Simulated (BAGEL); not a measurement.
# CH4O (methanol) at B3LYP/6-31G(d) (density fitting with qzvpp-jkfit, spherical functions)

Aim: the energy change on altering one bond length of CH4O (methanol) at B3LYP/6-31G* (density fitting with qzvpp-jkfit, spherical functions), from 2 runs. 

Program for the calculation: BAGEL 1.2.2.

16 further runs of the same task are left out: 16 set aside as unsound or not needed.

**The experiment to reproduce.**

NIST CCCBDB quotes, for the gas: dipole moment 1.7 D.

How close the calculation comes is told below.

**1. The structure to begin with**

CH4O has 6 atoms, charge 0, and is taken as a singlet. SMILES: `CO`. Geometry: relaxed at PBE0-D4/def2-TZVP.

Bond lengths: C1–O2 1.409 Å, C1–H3 1.090 Å, C1–H4 1.097 Å, C1–H5 1.097 Å, O2–H6 0.959 Å. Angles: C1–O2–H6 108.5°, O2–C1–H3 107.0°, O2–C1–H4 112.4°, O2–C1–H5 112.4°, H3–C1–H4 108.1°, H3–C1–H5 108.1°, H4–C1–H5 108.6°.

**2. The energy at B3LYP/6-31G(d) (density fitting with qzvpp-jkfit, spherical functions)**

Input file job.json:

```json
{ "bagel": [

{
  "title": "molecule",
  "basis": "6-31gs.json",
  "df_basis": "qzvpp-jkfit",
  "angstrom": "true",
  "geometry": [
    { "atom": "C", "xyz": [   -0.088400,   -0.207400,   -0.275700 ] },
    { "atom": "O", "xyz": [   -0.165000,    0.316500,    1.030100 ] },
    { "atom": "H", "xyz": [   -0.864700,   -0.968400,   -0.360900 ] },
    { "atom": "H", "xyz": [    0.878800,   -0.683600,   -0.479200 ] },
    { "atom": "H", "xyz": [   -0.272700,    0.554400,   -1.043400 ] },
    { "atom": "H", "xyz": [    0.512100,    0.988500,    1.129100 ] }
  ]
},
{ "title": "ks", "xc_func": "b3lyp" },
{ "title": "print", "file": "orbitals.molden", "orbitals": "true" }

]}
```

The basis set 6-31G* is read from a file made from the Basis Set Exchange's data (not shown).

Launch:

```bash
$ BAGEL_NUM_THREADS=1 BAGEL job.json > job.out
```

The program printed:

```text
* using 1 threads per process

  ===============================================================
  ===============================================================

  *** Geometry ***

  { "atom" : "C", "xyz" : [     -0.167052,     -0.391929,     -0.520997 ] },
  { "atom" : "O", "xyz" : [     -0.311805,      0.598098,      1.946607 ] },
  { "atom" : "H", "xyz" : [     -1.634046,     -1.830011,     -0.682002 ] },
  { "atom" : "H", "xyz" : [      1.660691,     -1.291817,     -0.905557 ] },
  { "atom" : "H", "xyz" : [     -0.515328,      1.047664,     -1.971740 ] },
  { "atom" : "H", "xyz" : [      0.967729,      1.867994,      2.133690 ] },

  Number of auxiliary basis functions:      224

  Since a DF basis is specified, we compute 2- and 3-index integrals:
    o Being stored without compression. Storage requirement is 0.002 GB

  Number of basis functions:       36
  Number of electrons      :       18

    * METHOD: MOLECULE                             0.03

  *** Kohn-Sham DFT ***

    * Removing 9177 points whose weight is below 1.00e-10
    * Grid points: 80259

  === Nuclear Repulsion ===
    40.4580026066

       - DIIS with orbital gradients will be used.

  === KS iteration (b3lyp / 6-31gs.json) ===
      0       -102.03077399          0.22194877           0.08
      1        -97.76620114          0.19668702           0.06
      2        -99.51091429          0.29709072           0.06
      3       -111.75929474          0.20008975           0.06
      4       -113.39381605          0.15915401           0.06
      5       -114.02945837          0.13557192           0.06
      6       -115.31135571          0.06609469           0.06
      7       -115.53082610          0.04578149           0.06
      8       -115.71199165          0.00107721           0.06
      9       -115.71206156          0.00040546           0.06
     10       -115.71207306          0.00001785           0.06
     11       -115.71207309          0.00000246           0.06
     12       -115.71207309          0.00000124           0.06
     13       -115.71207309          0.00000027           0.06
     14       -115.71207309          0.00000003           0.06
     15       -115.71207309          0.00000001           0.06
     16       -115.71207309          0.00000001           0.06
    * SCF iteration converged.

    * Permanent dipole moment:
           (   -0.447444,    -0.220797,     0.424162) a.u.

    * METHOD: KS                                   1.19

    * METHOD: PRINT                                0.00

  ===============================================================
```

Wall time 1.4 s (1 thread of Arm Neoverse V2, shared host); peak memory 0.16 GiB.

**3. The distorted shape, same level**

Input file input.json:

```json
{ "bagel": [

{
  "title": "molecule",
  "basis": "6-31gs.json",
  "df_basis": "qzvpp-jkfit",
  "angstrom": true,
  "geometry": [
    { "atom": "C", "xyz": [      -0.291520,      -0.408990,      -0.305399 ] },
    { "atom": "O", "xyz": [      -0.368120,       0.114910,       1.000401 ] },
    { "atom": "H", "xyz": [      -1.067820,      -1.169990,      -0.390599 ] },
    { "atom": "H", "xyz": [       0.675680,      -0.885190,      -0.508899 ] },
    { "atom": "H", "xyz": [      -0.475820,       0.352810,      -1.073099 ] },
    { "atom": "H", "xyz": [       0.512100,       0.988500,       1.129100 ] }
  ]
},

{
  "title": "ks",
  "xc_func": "b3lyp"
},

{
  "title": "print",
  "file": "orbitals.molden",
  "orbitals": true
}

]}
```

The basis set 6-31G* is read from a file made from the Basis Set Exchange's data (not shown).

Launch:

```bash
$ BAGEL_NUM_THREADS=1 BAGEL input.json > input.out
```

The program printed:

```text
* using 1 threads per process

  ===============================================================
  ===============================================================

  *** Geometry ***

  { "atom" : "C", "xyz" : [     -0.550893,     -0.772879,     -0.577120 ] },
  { "atom" : "O", "xyz" : [     -0.695646,      0.217148,      1.890484 ] },
  { "atom" : "H", "xyz" : [     -2.017887,     -2.210961,     -0.738125 ] },
  { "atom" : "H", "xyz" : [      1.276850,     -1.672767,     -0.961680 ] },
  { "atom" : "H", "xyz" : [     -0.899169,      0.666714,     -2.027863 ] },
  { "atom" : "H", "xyz" : [      0.967729,      1.867994,      2.133690 ] },

  Number of auxiliary basis functions:      224

  Since a DF basis is specified, we compute 2- and 3-index integrals:
    o Being stored without compression. Storage requirement is 0.002 GB

  Number of basis functions:       36
  Number of electrons      :       18

    * METHOD: MOLECULE                             0.03

  *** Kohn-Sham DFT ***

    * Removing 8833 points whose weight is below 1.00e-10
    * Grid points: 80603

  === Nuclear Repulsion ===
    39.2323084657

       - DIIS with orbital gradients will be used.

  === KS iteration (b3lyp / 6-31gs.json) ===
      0       -101.75364910          0.21495544           0.08
      1        -97.81232745          0.18050059           0.07
      2        -99.86104105          0.29183088           0.06
      3       -110.53415427          0.21960822           0.06
      4       -110.29887116          0.18138862           0.06
      5       -112.31865122          0.18226169           0.06
      6       -112.90850311          0.16942274           0.06
      7       -111.05436117          0.17037003           0.06
      8       -115.26551043          0.06779920           0.06
      9       -115.59440980          0.02975964           0.06
     10       -115.66931370          0.00712717           0.06
     11       -115.67277373          0.00289644           0.06
     12       -115.67345725          0.00084524           0.06
     13       -115.67351857          0.00012958           0.06
     14       -115.67352011          0.00000413           0.06
     15       -115.67352011          0.00000082           0.06
     16       -115.67352011          0.00000013           0.06
     17       -115.67352011          0.00000003           0.06
     18       -115.67352011          0.00000002           0.06
     19       -115.67352011          0.00000000           0.06
    * SCF iteration converged.

    * Permanent dipole moment:
           (   -0.448669,    -0.214912,     0.439415) a.u.

    * METHOD: KS                                   1.37

    * METHOD: PRINT                                0.00

  ===============================================================
```

Run time: 1.6 s. Hardware: 1 thread of Arm Neoverse V2, shared host; peak memory 0.16 GiB.

**4. Outcome**

At B3LYP/6-31G* (density fitting with qzvpp-jkfit, spherical functions):

| quantity | value |
| --- | --- |
| first shape: total energy | -115.71207 Eh |
| first shape: dipole moment | 1.66 D |
| first shape: HOMO energy | -7.17 eV |
| first shape: LUMO energy | 2.15 eV |
| first shape: HOMO–LUMO gap | 9.33 eV |
| distorted shape: total energy | -115.67352 Eh |
| distorted shape: dipole moment | 1.69 D |
| distorted shape: HOMO energy | -7.04 eV |
| distorted shape: LUMO energy | -0.08 eV |
| distorted shape: HOMO–LUMO gap | 6.96 eV |
| energy change with the O2–H6 bond stretched from 0.959 to 1.247 Å | 1.049 eV |

With the O2–H6 bond stretched from 0.959 to 1.247 Å the energy rises by 1.05 eV (24 kcal/mol). The first shape isn't relaxed at this level, so the change isn't measured from a minimum. Experiment gives 1.70 D for the dipole moment (NIST CCCBDB), so the computed value is 0.04 D (2.1 %) too low.
